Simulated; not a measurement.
In LDA in a plane-wave PAW code, Te$_{2}$Pt in the trigonal phase (P-3m1; Te on 2d, Pt on 1a) relaxes to a = 4.020 Å, c = 5.091 Å. Te has 3 nearest neighbours from 2.68 Å (trigonal pyramidal); Pt has 6 nearest neighbours from 2.68 Å (octahedral). Against the elements it lies at -0.42 eV/atom, with no fitted shifts.

Electronic character: metallic (no gap).

The bulk modulus is 62.7 GPa. The highest mode at Γ lies at 21.5 meV.

Measured, for comparison: a (Å) 4.026 [temperature not stated; as given in arXiv:2312.15371] against 4.020; c (Å) 5.221 [temperature not stated; as given in arXiv:2312.15371] against 5.091. The calculation is for a static lattice.

The cell was relaxed with LDA under the symmetry of its start. The run is not spin-polarised. A crystal of weakly bound layers computed without a dispersion correction: the cell and the soft elastic constants depend strongly on that. The references are the lowest solids computed at this level, not always the standard phases. Spin–orbit coupling is left out wherever it is not named.

Potentials: the earlier of the program's two PAW sets. The files were generated under PBE; for other functionals the program regenerates the frozen cores, and for LDA and PBEsol the local potential too.
